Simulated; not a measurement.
# MgNH (triplet): B3LYP, wB97X-V, wB97M-V, B2PLYP over a scan of the angle Mg2–N1–H3, 6-31G, part 3 of 3

Gaussian basis; 6-31G, all electrons in the functionals, frozen cores in the correlation of double hybrids and RPA.

## Step 26: B2PLYP, 124.9°

Contents of in.yaml:

```yaml
crystal:
  periodic: [false, false, false]
  atoms:
    - {symbol: N, position_ang: [-0.549971, 0.000000, 1.008282]}
    - {symbol: Mg, position_ang: [0.320358, 0.000000, -0.660048]}
    - {symbol: H, position_ang: [-0.082361, 0.000000, 1.904642]}
basis:
  gaussian: {orbitals: 6-31G}
magnetization: {spin_polarized: true, initial_magnetization: 2}
hamiltonian: {xc: {name: B2PLYP}}
correlation: {electrons: outside_noble_gas}
```

Started as:

```
> dft run in.yaml --threads 1 --pin off --events-out ev --progress --plain --max-ram 2393MiB
```

The program printed (excerpt; [...] marks lines left out):

```text
Functional definition: B2PLYP
  name "B2PLYP"
  cite "Grimme, J. Chem. Phys. 124, 034108 (2006) doi:10.1063/1.2148954"
  cite "Becke, Phys. Rev. A 38, 3098 (1988) doi:10.1103/PhysRevA.38.3098"
  cite "Lee, Yang & Parr, Phys. Rev. B 37, 785 (1988) doi:10.1103/PhysRevB.37.785"
[...]
297 factors; integrals over basis functions are off by at most 3.0e-4 eV
[...]
mean field -6941.04641293 eV, -255.0787508650 hartree, gradient 1.9e-6 eV, S^2 2.011006; 3 other end points of the search recorded, 0 dependent functions left out
6 core orbitals not correlated: weight in the atoms' cores, before any rotation towards them, 1.000 or more for the frozen orbitals, at most 0.000 for the correlated occupied ones
reference -6941.04652852 eV, -255.0787551128 hartree; 5, 3 occupied and 13, 15 virtual orbitals, 297 factors
second order -3.30251935 eV of doubles, -0.00000000 eV of singles
Total energy: -6941.93820874 eV, -255.1115237566 hartree
```

Run time: 1.2 s. Hardware: 1 thread of Intel Xeon at 2.60GHz, shared host.

From the report: ⟨S²⟩ of the determinant 2.011 (pure triplet: 2.00).

## Step 27: B2PLYP, 141.7°

Contents of in.yaml:

```yaml
crystal:
  periodic: [false, false, false]
  atoms:
    - {symbol: N, position_ang: [-0.316309, 0.000000, 0.274173]}
    - {symbol: Mg, position_ang: [0.300968, 0.000000, -1.503400]}
    - {symbol: H, position_ang: [0.015341, 0.000000, 1.229227]}
basis:
  gaussian: {orbitals: 6-31G}
magnetization: {spin_polarized: true, initial_magnetization: 2}
hamiltonian: {xc: {name: B2PLYP}}
correlation: {electrons: outside_noble_gas}
```

The command is unchanged.

The program printed (excerpt; [...] marks lines left out):

```text
Functional definition: B2PLYP
  name "B2PLYP"
  cite "Grimme, J. Chem. Phys. 124, 034108 (2006) doi:10.1063/1.2148954"
  cite "Becke, Phys. Rev. A 38, 3098 (1988) doi:10.1103/PhysRevA.38.3098"
  cite "Lee, Yang & Parr, Phys. Rev. B 37, 785 (1988) doi:10.1103/PhysRevB.37.785"
[...]
296 factors; integrals over basis functions are off by at most 3.1e-4 eV
[...]
mean field -6941.13332752 eV, -255.0819449171 hartree, gradient 2.1e-6 eV, S^2 2.008459; 3 other end points of the search recorded, 0 dependent functions left out
6 core orbitals not correlated: weight in the atoms' cores, before any rotation towards them, 1.000 or more for the frozen orbitals, at most 0.000 for the correlated occupied ones
reference -6941.13344340 eV, -255.0819491757 hartree; 5, 3 occupied and 13, 15 virtual orbitals, 296 factors
second order -3.27385511 eV of doubles, -0.00000000 eV of singles
Total energy: -6942.01738428 eV, -255.1144334039 hartree
```

Run time: 1.4 s. Hardware: 1 thread of Intel Xeon at 2.60GHz, shared host.

From the report: ⟨S²⟩ of the determinant 2.008 (pure triplet: 2.00).

## Step 28: B2PLYP, 156.8°

Contents of in.yaml:

```yaml
crystal:
  periodic: [false, false, false]
  atoms:
    - {symbol: N, position_ang: [-0.193886, 0.000000, 0.284305]}
    - {symbol: Mg, position_ang: [0.184482, 0.000000, -1.558961]}
    - {symbol: H, position_ang: [0.009404, 0.000000, 1.274656]}
basis:
  gaussian: {orbitals: 6-31G}
magnetization: {spin_polarized: true, initial_magnetization: 2}
hamiltonian: {xc: {name: B2PLYP}}
correlation: {electrons: outside_noble_gas}
```

Launched as before.

The program printed (excerpt; [...] marks lines left out):

```text
Functional definition: B2PLYP
  name "B2PLYP"
  cite "Grimme, J. Chem. Phys. 124, 034108 (2006) doi:10.1063/1.2148954"
  cite "Becke, Phys. Rev. A 38, 3098 (1988) doi:10.1103/PhysRevA.38.3098"
  cite "Lee, Yang & Parr, Phys. Rev. B 37, 785 (1988) doi:10.1103/PhysRevB.37.785"
[...]
296 factors; integrals over basis functions are off by at most 3.0e-4 eV
[...]
mean field -6941.17015493 eV, -255.0832982996 hartree, gradient 3.4e-6 eV, S^2 2.005986; 3 other end points of the search recorded, 0 dependent functions left out
6 core orbitals not correlated: weight in the atoms' cores, before any rotation towards them, 1.000 or more for the frozen orbitals, at most 0.000 for the correlated occupied ones
reference -6941.17027174 eV, -255.0833025924 hartree; 5, 3 occupied and 13, 15 virtual orbitals, 296 factors
second order -3.24718936 eV of doubles, -0.00000000 eV of singles
Total energy: -6942.04701287 eV, -255.1155222344 hartree
```

Wall time 1.6 s (1 thread of Intel Xeon at 2.60GHz, shared host).

From the report: ⟨S²⟩ of the determinant 2.006 (pure triplet: 2.00).

## Step 29: B2PLYP, 180.0°

Contents of in.yaml:

```yaml
crystal:
  periodic: [false, false, false]
  atoms:
    - {symbol: N, position_ang: [0.000000, 0.000000, 0.290233]}
    - {symbol: Mg, position_ang: [0.000000, 0.000000, -1.591467]}
    - {symbol: H, position_ang: [0.000000, 0.000000, 1.301233]}
basis:
  gaussian: {orbitals: 6-31G}
magnetization: {spin_polarized: true, initial_magnetization: 2}
hamiltonian: {xc: {name: B2PLYP}}
correlation: {electrons: outside_noble_gas}
```

Same command.

The program printed (excerpt; [...] marks lines left out):

```text
Functional definition: B2PLYP
  name "B2PLYP"
  cite "Grimme, J. Chem. Phys. 124, 034108 (2006) doi:10.1063/1.2148954"
  cite "Becke, Phys. Rev. A 38, 3098 (1988) doi:10.1103/PhysRevA.38.3098"
  cite "Lee, Yang & Parr, Phys. Rev. B 37, 785 (1988) doi:10.1103/PhysRevB.37.785"
[...]
296 factors; integrals over basis functions are off by at most 2.7e-4 eV
[...]
mean field -6941.18633970 eV, -255.0838930790 hartree, gradient 4.7e-6 eV, S^2 2.004256; 1 other end points of the search recorded, 0 dependent functions left out
6 core orbitals not correlated: weight in the atoms' cores, before any rotation towards them, 1.000 or more for the frozen orbitals, at most 0.000 for the correlated occupied ones
reference -6941.18645578 eV, -255.0838973449 hartree; 5, 3 occupied and 13, 15 virtual orbitals, 296 factors
second order -3.22493929 eV of doubles, -0.00000000 eV of singles
Total energy: -6942.05718939 eV, -255.1158962148 hartree
```

It took 1 s on 1 thread of Intel Xeon at 2.60GHz, shared host.

From the report: ⟨S²⟩ of the determinant 2.004 (pure triplet: 2.00).

## Step 30: Against the wave-function levels

The yardstick is full CI for this spin, exact in this basis with these frozen cores. It comes from earlier runs at the same points. Energies in eV, counted from 180.0°; blanks weren't run or aren't comparable.

| level | 70.5° | 84.9° | 107.3° | 124.9° | 141.7° | 156.8° | 180.0° |
| --- | --- | --- | --- | --- | --- | --- | --- |
| FCI | 1.196 | 0.755 | 0.350 | 0.161 | 0.060 | 0.017 | 0.000 |
| B3LYP | 1.021 | 0.582 | 0.215 | 0.072 | 0.013 | -0.001 | 0.000 |
| wB97X-V | 1.167 | 0.715 | 0.320 | 0.148 | 0.058 | 0.018 | 0.000 |
| wB97M-V | 1.041 | 0.600 | 0.236 | 0.094 | 0.029 | 0.007 | 0.000 |
| B2PLYP | 1.108 | 0.665 | 0.281 | 0.119 | 0.040 | 0.010 | 0.000 |

Largest miss and mean time a point (FCI took 20 s a point; shared hosts):

```csv
level,largest miss (eV),where,time a point
B3LYP,-0.175,70.5°,1.1 s
wB97X-V,-0.040,84.9°,5.1 s
wB97M-V,-0.155,70.5°,5 s
B2PLYP,-0.089,84.9°,1.2 s
```

## Step 31: What came out

The summary covers parts 1 to 3.

| quantity | value |
| --- | --- |
| span of the FCI curve | 1.196 eV |
| largest miss, B3LYP | -0.175 eV (70.5°) |
| largest miss, wB97X-V | -0.040 eV (84.9°) |
| largest miss, wB97M-V | -0.155 eV (70.5°) |
| largest miss, B2PLYP | -0.089 eV (84.9°) |

What this shows: Of the functionals, wB97X-V keep the smallest largest miss at the points compared (at most 0.040 eV) and B3LYP strays most (0.175 eV, at 70.5°). Functionals and the yardstick converge differently with the basis, so part of each miss in 6-31G is the basis.
